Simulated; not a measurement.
# SiHCl (triplet): PBE, revPBE, r2SCAN over a scan of the distance Cl1–H2 along a hydrogen transfer, 6-31G

How well do these functionals follow the top wave-function level for SiHCl (triplet) over a scan of the distance Cl1–H2 along a hydrogen transfer?

Program: an electronic-structure code, Gaussian basis. Level of theory: 6-31G, all electrons in the functionals. These are calculated values, not measurements.

Plan: PBE, revPBE, r2SCAN, at 1.189 Å; 1.279 Å; 1.335 Å; 1.391 Å; 1.447 Å; 1.503 Å; 1.560 Å; 1.616 Å; 1.672 Å.

**1. The geometry**

The geometry derives from fragments relaxed apart (PBE0/def2-TZVP) and kept rigid, so it is no stationary point. A hydrogen atom is moved between rigid fragments.

3 atoms, charge 0, spin multiplicity 3.

Atoms are counted from 1 here; the program's logs count them from 0.

Bond lengths: Cl1–H2 1.279 Å.

No dispersion term is added.

The geometry shown and the zero of energy belong to the point 1.279 Å. The yardstick, FCI, and other wave-function levels (R restricted, U unrestricted, valence and pair active spaces) come from earlier runs.

**2. PBE, 1.189 Å**

Contents of in.yaml:

```yaml
crystal:
  periodic: [false, false, false]
  atoms:
    - {symbol: Cl, position_ang: [0.000000, 0.000000, -1.433667]}
    - {symbol: H, position_ang: [0.000000, 0.000000, -0.244667]}
    - {symbol: Si, position_ang: [0.000000, 0.000000, 1.678333]}
basis:
  gaussian: {orbitals: 6-31G}
magnetization: {spin_polarized: true, initial_magnetization: 2}
hamiltonian: {xc: {name: PBE}}
output: {orbitals: {seedname: orbitals}}
```

Command:

```
$ dft run in.yaml --threads 1 --pin off --events-out ev --progress --plain --max-ram 3968MiB --backend cpu
```

The log of the run, shortened:

```text
Functional definition: PBE
  name "PBE"
  cite "Perdew, Burke & Ernzerhof, Phys. Rev. Lett. 77, 3865 (1996) doi:10.1103/PhysRevLett.77.3865"
  parent pbe
[...]
312 factors; integrals over basis functions are off by at most 2.4e-4 eV
[...]
mean field -20401.57191722 eV, -749.7439392755 hartree, gradient 1.4e-6 eV, S^2 2.000907; 5 other end points of the search recorded, 0 dependent functions left out
reference -20401.57194601 eV, -749.7439403336 hartree; 17, 15 occupied and 11, 13 virtual orbitals, 312 factors
Total energy: -20401.57194601 eV, -749.7439403336 hartree
```

Run time: 2.1 s. Hardware: 1 thread of AMD EPYC 7R13, shared host.

From the report: ⟨S²⟩ of the determinant 2.001 (pure triplet: 2.00).

**3. PBE, 1.279 Å**

Contents of in.yaml:

```yaml
crystal:
  periodic: [false, false, false]
  atoms:
    - {symbol: Cl, position_ang: [0.000000, 0.000000, -1.463600]}
    - {symbol: H, position_ang: [0.000000, 0.000000, -0.184800]}
    - {symbol: Si, position_ang: [0.000000, 0.000000, 1.648400]}
basis:
  gaussian: {orbitals: 6-31G}
magnetization: {spin_polarized: true, initial_magnetization: 2}
hamiltonian: {xc: {name: PBE}}
output: {orbitals: {seedname: orbitals}}
```

The command is unchanged.

The log of the run, shortened:

```text
Functional definition: PBE
  name "PBE"
  cite "Perdew, Burke & Ernzerhof, Phys. Rev. Lett. 77, 3865 (1996) doi:10.1103/PhysRevLett.77.3865"
  parent pbe
[...]
312 factors; integrals over basis functions are off by at most 2.9e-4 eV
[...]
mean field -20401.96379723 eV, -749.7583406005 hartree, gradient 2.0e-6 eV, S^2 2.001192; 6 other end points of the search recorded, 0 dependent functions left out
reference -20401.96382594 eV, -749.7583416555 hartree; 17, 15 occupied and 11, 13 virtual orbitals, 312 factors
Total energy: -20401.96382594 eV, -749.7583416555 hartree
```

Run time: 1.5 s. Hardware: 1 thread of AMD EPYC 7R13, shared host.

From the report: ⟨S²⟩ of the determinant 2.001 (pure triplet: 2.00).

**4. PBE, 1.335 Å**

Contents of in.yaml:

```yaml
crystal:
  periodic: [false, false, false]
  atoms:
    - {symbol: Cl, position_ang: [0.000000, 0.000000, -1.482333]}
    - {symbol: H, position_ang: [0.000000, 0.000000, -0.147333]}
    - {symbol: Si, position_ang: [0.000000, 0.000000, 1.629667]}
basis:
  gaussian: {orbitals: 6-31G}
magnetization: {spin_polarized: true, initial_magnetization: 2}
hamiltonian: {xc: {name: PBE}}
output: {orbitals: {seedname: orbitals}}
```

Same command.

The log of the run, shortened:

```text
Functional definition: PBE
  name "PBE"
  cite "Perdew, Burke & Ernzerhof, Phys. Rev. Lett. 77, 3865 (1996) doi:10.1103/PhysRevLett.77.3865"
  parent pbe
[...]
312 factors; integrals over basis functions are off by at most 3.0e-4 eV
[...]
mean field -20402.08173788 eV, -749.7626748395 hartree, gradient 4.8e-6 eV, S^2 2.001420; 6 other end points of the search recorded, 0 dependent functions left out
reference -20402.08176653 eV, -749.7626758924 hartree; 17, 15 occupied and 11, 13 virtual orbitals, 312 factors
Total energy: -20402.08176653 eV, -749.7626758924 hartree
```

Run time: 1.6 s. Hardware: 1 thread of AMD EPYC 7R13, shared host.

From the report: ⟨S²⟩ of the determinant 2.001 (pure triplet: 2.00).

From 1.279 Å: -2.7 kcal/mol.

**5. PBE, 1.391 Å**

Contents of in.yaml:

```yaml
crystal:
  periodic: [false, false, false]
  atoms:
    - {symbol: Cl, position_ang: [0.000000, 0.000000, -1.501000]}
    - {symbol: H, position_ang: [0.000000, 0.000000, -0.110000]}
    - {symbol: Si, position_ang: [0.000000, 0.000000, 1.611000]}
basis:
  gaussian: {orbitals: 6-31G}
magnetization: {spin_polarized: true, initial_magnetization: 2}
hamiltonian: {xc: {name: PBE}}
output: {orbitals: {seedname: orbitals}}
```

The command is unchanged.

The log of the run, shortened:

```text
Functional definition: PBE
  name "PBE"
  cite "Perdew, Burke & Ernzerhof, Phys. Rev. Lett. 77, 3865 (1996) doi:10.1103/PhysRevLett.77.3865"
  parent pbe
[...]
312 factors; integrals over basis functions are off by at most 3.1e-4 eV
[...]
mean field -20402.13477969 eV, -749.7646240901 hartree, gradient 4.6e-6 eV, S^2 2.001666; 9 other end points of the search recorded, 0 dependent functions left out
reference -20402.13480830 eV, -749.7646251412 hartree; 17, 15 occupied and 11, 13 virtual orbitals, 312 factors
Total energy: -20402.13480830 eV, -749.7646251412 hartree
```

Run time: 1.8 s. Hardware: 1 thread of AMD EPYC 7R13, shared host.

From the report: ⟨S²⟩ of the determinant 2.002 (pure triplet: 2.00).

From 1.279 Å: -3.9 kcal/mol.

**6. PBE, 1.447 Å**

Contents of in.yaml:

```yaml
crystal:
  periodic: [false, false, false]
  atoms:
    - {symbol: Cl, position_ang: [0.000000, 0.000000, -1.519667]}
    - {symbol: H, position_ang: [0.000000, 0.000000, -0.072667]}
    - {symbol: Si, position_ang: [0.000000, 0.000000, 1.592333]}
basis:
  gaussian: {orbitals: 6-31G}
magnetization: {spin_polarized: true, initial_magnetization: 2}
hamiltonian: {xc: {name: PBE}}
output: {orbitals: {seedname: orbitals}}
```

The command is unchanged.

The log of the run, shortened:

```text
Functional definition: PBE
  name "PBE"
  cite "Perdew, Burke & Ernzerhof, Phys. Rev. Lett. 77, 3865 (1996) doi:10.1103/PhysRevLett.77.3865"
  parent pbe
[...]
312 factors; integrals over basis functions are off by at most 2.9e-4 eV
[...]
mean field -20402.13988052 eV, -749.7648115420 hartree, gradient 3.1e-6 eV, S^2 2.001904; 6 other end points of the search recorded, 0 dependent functions left out
reference -20402.13990909 eV, -749.7648125918 hartree; 17, 15 occupied and 11, 13 virtual orbitals, 312 factors
Total energy: -20402.13990909 eV, -749.7648125918 hartree
```

Wall time 1.9 s (1 thread of AMD EPYC 7R13, shared host).

From the report: ⟨S²⟩ of the determinant 2.002 (pure triplet: 2.00).

From 1.279 Å: -4.1 kcal/mol.

**7. PBE, 1.503 Å**

Contents of in.yaml:

```yaml
crystal:
  periodic: [false, false, false]
  atoms:
    - {symbol: Cl, position_ang: [0.000000, 0.000000, -1.538333]}
    - {symbol: H, position_ang: [0.000000, 0.000000, -0.035333]}
    - {symbol: Si, position_ang: [0.000000, 0.000000, 1.573667]}
basis:
  gaussian: {orbitals: 6-31G}
magnetization: {spin_polarized: true, initial_magnetization: 2}
hamiltonian: {xc: {name: PBE}}
output: {orbitals: {seedname: orbitals}}
```

Same command.

The log of the run, shortened:

```text
Functional definition: PBE
  name "PBE"
  cite "Perdew, Burke & Ernzerhof, Phys. Rev. Lett. 77, 3865 (1996) doi:10.1103/PhysRevLett.77.3865"
  parent pbe
[...]
312 factors; integrals over basis functions are off by at most 2.8e-4 eV
[...]
mean field -20402.10564434 eV, -749.7635533856 hartree, gradient 5.0e-6 eV, S^2 2.002097; 7 other end points of the search recorded, 0 dependent functions left out
reference -20402.10567289 eV, -749.7635544348 hartree; 17, 15 occupied and 11, 13 virtual orbitals, 312 factors
Total energy: -20402.10567289 eV, -749.7635544348 hartree
```

Wall time 2.1 s (1 thread of AMD EPYC 7R13, shared host).

From the report: ⟨S²⟩ of the determinant 2.002 (pure triplet: 2.00).

From 1.279 Å: -3.3 kcal/mol.

**8. PBE, 1.560 Å**

Contents of in.yaml:

```yaml
crystal:
  periodic: [false, false, false]
  atoms:
    - {symbol: Cl, position_ang: [0.000000, 0.000000, -1.557333]}
    - {symbol: H, position_ang: [0.000000, 0.000000, 0.002667]}
    - {symbol: Si, position_ang: [0.000000, 0.000000, 1.554667]}
basis:
  gaussian: {orbitals: 6-31G}
magnetization: {spin_polarized: true, initial_magnetization: 2}
hamiltonian: {xc: {name: PBE}}
output: {orbitals: {seedname: orbitals}}
```

The command is unchanged.

The log of the run, shortened:

```text
Functional definition: PBE
  name "PBE"
  cite "Perdew, Burke & Ernzerhof, Phys. Rev. Lett. 77, 3865 (1996) doi:10.1103/PhysRevLett.77.3865"
  parent pbe
[...]
312 factors; integrals over basis functions are off by at most 2.7e-4 eV
[...]
mean field -20402.03246164 eV, -749.7608639708 hartree, gradient 2.4e-5 eV, S^2 2.002216; 7 other end points of the search recorded, 0 dependent functions left out
reference -20402.03249018 eV, -749.7608650200 hartree; 17, 15 occupied and 11, 13 virtual orbitals, 312 factors
Total energy: -20402.03249018 eV, -749.7608650200 hartree
```

It took 2.2 s on 1 thread of AMD EPYC 7R13, shared host.

From the report: ⟨S²⟩ of the determinant 2.002 (pure triplet: 2.00).

From 1.279 Å: -1.6 kcal/mol.

**9. PBE, 1.616 Å**

Contents of in.yaml:

```yaml
crystal:
  periodic: [false, false, false]
  atoms:
    - {symbol: Cl, position_ang: [0.000000, 0.000000, -1.576000]}
    - {symbol: H, position_ang: [0.000000, 0.000000, 0.040000]}
    - {symbol: Si, position_ang: [0.000000, 0.000000, 1.536000]}
basis:
  gaussian: {orbitals: 6-31G}
magnetization: {spin_polarized: true, initial_magnetization: 2}
hamiltonian: {xc: {name: PBE}}
output: {orbitals: {seedname: orbitals}}
```

Launched as before.

The log of the run, shortened:

```text
Functional definition: PBE
  name "PBE"
  cite "Perdew, Burke & Ernzerhof, Phys. Rev. Lett. 77, 3865 (1996) doi:10.1103/PhysRevLett.77.3865"
  parent pbe
[...]
312 factors; integrals over basis functions are off by at most 2.6e-4 eV
[...]
mean field -20401.91914773 eV, -749.7566997614 hartree, gradient 4.5e-6 eV, S^2 2.002245; 7 other end points of the search recorded, 0 dependent functions left out
reference -20401.91917628 eV, -749.7567008108 hartree; 17, 15 occupied and 11, 13 virtual orbitals, 312 factors
Total energy: -20401.91917628 eV, -749.7567008108 hartree
```

Wall time 2.6 s (1 thread of AMD EPYC 7R13, shared host).

From the report: ⟨S²⟩ of the determinant 2.002 (pure triplet: 2.00).

From 1.279 Å: +1.0 kcal/mol.

**10. PBE, 1.672 Å**

Contents of in.yaml:

```yaml
crystal:
  periodic: [false, false, false]
  atoms:
    - {symbol: Cl, position_ang: [0.000000, 0.000000, -1.594667]}
    - {symbol: H, position_ang: [0.000000, 0.000000, 0.077333]}
    - {symbol: Si, position_ang: [0.000000, 0.000000, 1.517333]}
basis:
  gaussian: {orbitals: 6-31G}
magnetization: {spin_polarized: true, initial_magnetization: 2}
hamiltonian: {xc: {name: PBE}}
output: {orbitals: {seedname: orbitals}}
```

The command is unchanged.

The log of the run, shortened:

```text
Functional definition: PBE
  name "PBE"
  cite "Perdew, Burke & Ernzerhof, Phys. Rev. Lett. 77, 3865 (1996) doi:10.1103/PhysRevLett.77.3865"
  parent pbe
[...]
312 factors; integrals over basis functions are off by at most 2.4e-4 eV
[...]
mean field -20401.75600795 eV, -749.7507044852 hartree, gradient 3.0e-5 eV, S^2 2.002199; 8 other end points of the search recorded, 0 dependent functions left out
reference -20401.75603651 eV, -749.7507055346 hartree; 17, 15 occupied and 11, 13 virtual orbitals, 312 factors
Total energy: -20401.75603651 eV, -749.7507055346 hartree
```

It took 2 s on 1 thread of AMD EPYC 7R13, shared host.

From the report: ⟨S²⟩ of the determinant 2.002 (pure triplet: 2.00).

From 1.279 Å: +4.8 kcal/mol.

**11. revPBE, 1.189 Å**

Contents of in.yaml:

```yaml
crystal:
  periodic: [false, false, false]
  atoms:
    - {symbol: Cl, position_ang: [0.000000, 0.000000, -1.433667]}
    - {symbol: H, position_ang: [0.000000, 0.000000, -0.244667]}
    - {symbol: Si, position_ang: [0.000000, 0.000000, 1.678333]}
basis:
  gaussian: {orbitals: 6-31G}
magnetization: {spin_polarized: true, initial_magnetization: 2}
hamiltonian: {xc: {name: revPBE}}
```

Same command.

The log of the run, shortened:

```text
Functional definition: revPBE
  name "revPBE"
  cite "Zhang & Yang, Phys. Rev. Lett. 80, 890 (1998) doi:10.1103/PhysRevLett.80.890"
  cite "Perdew, Burke & Ernzerhof, Phys. Rev. Lett. 77, 3865 (1996) doi:10.1103/PhysRevLett.77.3865"
[...]
312 factors; integrals over basis functions are off by at most 2.4e-4 eV
[...]
mean field -20406.97508556 eV, -749.9425020497 hartree, gradient 1.3e-6 eV, S^2 2.000913; 6 other end points of the search recorded, 0 dependent functions left out
reference -20406.97512134 eV, -749.9425033648 hartree; 17, 15 occupied and 11, 13 virtual orbitals, 312 factors
Total energy: -20406.97512134 eV, -749.9425033648 hartree
```

Wall time 1.7 s (1 thread of AMD EPYC 7R13, shared host).

From the report: ⟨S²⟩ of the determinant 2.001 (pure triplet: 2.00).

**12. revPBE, 1.279 Å**

Contents of in.yaml:

```yaml
crystal:
  periodic: [false, false, false]
  atoms:
    - {symbol: Cl, position_ang: [0.000000, 0.000000, -1.463600]}
    - {symbol: H, position_ang: [0.000000, 0.000000, -0.184800]}
    - {symbol: Si, position_ang: [0.000000, 0.000000, 1.648400]}
basis:
  gaussian: {orbitals: 6-31G}
magnetization: {spin_polarized: true, initial_magnetization: 2}
hamiltonian: {xc: {name: revPBE}}
```

Same command.

The log of the run, shortened:

```text
Functional definition: revPBE
  name "revPBE"
  cite "Zhang & Yang, Phys. Rev. Lett. 80, 890 (1998) doi:10.1103/PhysRevLett.80.890"
  cite "Perdew, Burke & Ernzerhof, Phys. Rev. Lett. 77, 3865 (1996) doi:10.1103/PhysRevLett.77.3865"
[...]
312 factors; integrals over basis functions are off by at most 2.9e-4 eV
[...]
mean field -20407.36265986 eV, -749.9567451428 hartree, gradient 1.9e-6 eV, S^2 2.001200; 6 other end points of the search recorded, 0 dependent functions left out
reference -20407.36269554 eV, -749.9567464539 hartree; 17, 15 occupied and 11, 13 virtual orbitals, 312 factors
Total energy: -20407.36269554 eV, -749.9567464539 hartree
```

Run time: 1.3 s. Hardware: 1 thread of AMD EPYC 7R13, shared host.

From the report: ⟨S²⟩ of the determinant 2.001 (pure triplet: 2.00).

**13. revPBE, 1.335 Å**

Contents of in.yaml:

```yaml
crystal:
  periodic: [false, false, false]
  atoms:
    - {symbol: Cl, position_ang: [0.000000, 0.000000, -1.482333]}
    - {symbol: H, position_ang: [0.000000, 0.000000, -0.147333]}
    - {symbol: Si, position_ang: [0.000000, 0.000000, 1.629667]}
basis:
  gaussian: {orbitals: 6-31G}
magnetization: {spin_polarized: true, initial_magnetization: 2}
hamiltonian: {xc: {name: revPBE}}
```

Launched as before.

The log of the run, shortened:

```text
Functional definition: revPBE
  name "revPBE"
  cite "Zhang & Yang, Phys. Rev. Lett. 80, 890 (1998) doi:10.1103/PhysRevLett.80.890"
  cite "Perdew, Burke & Ernzerhof, Phys. Rev. Lett. 77, 3865 (1996) doi:10.1103/PhysRevLett.77.3865"
[...]
312 factors; integrals over basis functions are off by at most 3.0e-4 eV
[...]
mean field -20407.47877257 eV, -749.9610122059 hartree, gradient 4.4e-6 eV, S^2 2.001430; 6 other end points of the search recorded, 0 dependent functions left out
reference -20407.47880817 eV, -749.9610135145 hartree; 17, 15 occupied and 11, 13 virtual orbitals, 312 factors
Total energy: -20407.47880817 eV, -749.9610135145 hartree
```

Run time: 1.2 s. Hardware: 1 thread of AMD EPYC 7R13, shared host.

From the report: ⟨S²⟩ of the determinant 2.001 (pure triplet: 2.00).

From 1.279 Å: -2.7 kcal/mol.

**14. revPBE, 1.391 Å**

Contents of in.yaml:

```yaml
crystal:
  periodic: [false, false, false]
  atoms:
    - {symbol: Cl, position_ang: [0.000000, 0.000000, -1.501000]}
    - {symbol: H, position_ang: [0.000000, 0.000000, -0.110000]}
    - {symbol: Si, position_ang: [0.000000, 0.000000, 1.611000]}
basis:
  gaussian: {orbitals: 6-31G}
magnetization: {spin_polarized: true, initial_magnetization: 2}
hamiltonian: {xc: {name: revPBE}}
```

Launched as before.

The log of the run, shortened:

```text
Functional definition: revPBE
  name "revPBE"
  cite "Zhang & Yang, Phys. Rev. Lett. 80, 890 (1998) doi:10.1103/PhysRevLett.80.890"
  cite "Perdew, Burke & Ernzerhof, Phys. Rev. Lett. 77, 3865 (1996) doi:10.1103/PhysRevLett.77.3865"
[...]
312 factors; integrals over basis functions are off by at most 3.1e-4 eV
[...]
mean field -20407.53076154 eV, -749.9629227655 hartree, gradient 3.9e-6 eV, S^2 2.001679; 6 other end points of the search recorded, 0 dependent functions left out
reference -20407.53079709 eV, -749.9629240719 hartree; 17, 15 occupied and 11, 13 virtual orbitals, 312 factors
Total energy: -20407.53079709 eV, -749.9629240719 hartree
```

It took 1.2 s on 1 thread of AMD EPYC 7R13, shared host.

From the report: ⟨S²⟩ of the determinant 2.002 (pure triplet: 2.00).

From 1.279 Å: -3.9 kcal/mol.

**15. revPBE, 1.447 Å**

Contents of in.yaml:

```yaml
crystal:
  periodic: [false, false, false]
  atoms:
    - {symbol: Cl, position_ang: [0.000000, 0.000000, -1.519667]}
    - {symbol: H, position_ang: [0.000000, 0.000000, -0.072667]}
    - {symbol: Si, position_ang: [0.000000, 0.000000, 1.592333]}
basis:
  gaussian: {orbitals: 6-31G}
magnetization: {spin_polarized: true, initial_magnetization: 2}
hamiltonian: {xc: {name: revPBE}}
```

Same command.

The log of the run, shortened:

```text
Functional definition: revPBE
  name "revPBE"
  cite "Zhang & Yang, Phys. Rev. Lett. 80, 890 (1998) doi:10.1103/PhysRevLett.80.890"
  cite "Perdew, Burke & Ernzerhof, Phys. Rev. Lett. 77, 3865 (1996) doi:10.1103/PhysRevLett.77.3865"
[...]
312 factors; integrals over basis functions are off by at most 2.9e-4 eV
[...]
mean field -20407.53561349 eV, -749.9631010712 hartree, gradient 3.0e-6 eV, S^2 2.001918; 10 other end points of the search recorded, 0 dependent functions left out
reference -20407.53564899 eV, -749.9631023759 hartree; 17, 15 occupied and 11, 13 virtual orbitals, 312 factors
Total energy: -20407.53564899 eV, -749.9631023759 hartree
```

Wall time 1.9 s (1 thread of AMD EPYC 7R13, shared host).

From the report: ⟨S²⟩ of the determinant 2.002 (pure triplet: 2.00).

From 1.279 Å: -4.0 kcal/mol.

**16. revPBE, 1.503 Å**

Contents of in.yaml:

```yaml
crystal:
  periodic: [false, false, false]
  atoms:
    - {symbol: Cl, position_ang: [0.000000, 0.000000, -1.538333]}
    - {symbol: H, position_ang: [0.000000, 0.000000, -0.035333]}
    - {symbol: Si, position_ang: [0.000000, 0.000000, 1.573667]}
basis:
  gaussian: {orbitals: 6-31G}
magnetization: {spin_polarized: true, initial_magnetization: 2}
hamiltonian: {xc: {name: revPBE}}
```

Same command.

The log of the run, shortened:

```text
Functional definition: revPBE
  name "revPBE"
  cite "Zhang & Yang, Phys. Rev. Lett. 80, 890 (1998) doi:10.1103/PhysRevLett.80.890"
  cite "Perdew, Burke & Ernzerhof, Phys. Rev. Lett. 77, 3865 (1996) doi:10.1103/PhysRevLett.77.3865"
[...]
312 factors; integrals over basis functions are off by at most 2.8e-4 eV
[...]
mean field -20407.50191964 eV, -749.9618628453 hartree, gradient 2.0e-5 eV, S^2 2.002108; 9 other end points of the search recorded, 0 dependent functions left out
reference -20407.50195512 eV, -749.9618641492 hartree; 17, 15 occupied and 11, 13 virtual orbitals, 312 factors
Total energy: -20407.50195512 eV, -749.9618641492 hartree
```

Wall time 2.2 s (1 thread of AMD EPYC 7R13, shared host).

From the report: ⟨S²⟩ of the determinant 2.002 (pure triplet: 2.00).

From 1.279 Å: -3.2 kcal/mol.

**17. revPBE, 1.560 Å**

Contents of in.yaml:

```yaml
crystal:
  periodic: [false, false, false]
  atoms:
    - {symbol: Cl, position_ang: [0.000000, 0.000000, -1.557333]}
    - {symbol: H, position_ang: [0.000000, 0.000000, 0.002667]}
    - {symbol: Si, position_ang: [0.000000, 0.000000, 1.554667]}
basis:
  gaussian: {orbitals: 6-31G}
magnetization: {spin_polarized: true, initial_magnetization: 2}
hamiltonian: {xc: {name: revPBE}}
```

The command is unchanged.

The log of the run, shortened:

```text
Functional definition: revPBE
  name "revPBE"
  cite "Zhang & Yang, Phys. Rev. Lett. 80, 890 (1998) doi:10.1103/PhysRevLett.80.890"
  cite "Perdew, Burke & Ernzerhof, Phys. Rev. Lett. 77, 3865 (1996) doi:10.1103/PhysRevLett.77.3865"
[...]
312 factors; integrals over basis functions are off by at most 2.7e-4 eV
[...]
mean field -20407.43003936 eV, -749.9592212935 hartree, gradient 2.0e-5 eV, S^2 2.002220; 7 other end points of the search recorded, 0 dependent functions left out
reference -20407.43007483 eV, -749.9592225972 hartree; 17, 15 occupied and 11, 13 virtual orbitals, 312 factors
Total energy: -20407.43007483 eV, -749.9592225972 hartree
```

Wall time 2.2 s (1 thread of AMD EPYC 7R13, shared host).

From the report: ⟨S²⟩ of the determinant 2.002 (pure triplet: 2.00).

From 1.279 Å: -1.6 kcal/mol.

**18. revPBE, 1.616 Å**

Contents of in.yaml:

```yaml
crystal:
  periodic: [false, false, false]
  atoms:
    - {symbol: Cl, position_ang: [0.000000, 0.000000, -1.576000]}
    - {symbol: H, position_ang: [0.000000, 0.000000, 0.040000]}
    - {symbol: Si, position_ang: [0.000000, 0.000000, 1.536000]}
basis:
  gaussian: {orbitals: 6-31G}
magnetization: {spin_polarized: true, initial_magnetization: 2}
hamiltonian: {xc: {name: revPBE}}
```

Launched as before.

The log of the run, shortened:

```text
Functional definition: revPBE
  name "revPBE"
  cite "Zhang & Yang, Phys. Rev. Lett. 80, 890 (1998) doi:10.1103/PhysRevLett.80.890"
  cite "Perdew, Burke & Ernzerhof, Phys. Rev. Lett. 77, 3865 (1996) doi:10.1103/PhysRevLett.77.3865"
[...]
312 factors; integrals over basis functions are off by at most 2.6e-4 eV
[...]
mean field -20407.31863981 eV, -749.9551274357 hartree, gradient 2.1e-5 eV, S^2 2.002239; 8 other end points of the search recorded, 0 dependent functions left out
reference -20407.31867529 eV, -749.9551287396 hartree; 17, 15 occupied and 11, 13 virtual orbitals, 312 factors
Total energy: -20407.31867529 eV, -749.9551287396 hartree
```

Wall time 2.4 s (1 thread of AMD EPYC 7R13, shared host).

From the report: ⟨S²⟩ of the determinant 2.002 (pure triplet: 2.00).

From 1.279 Å: +1.0 kcal/mol.

(Continued in part 2 of 2.)
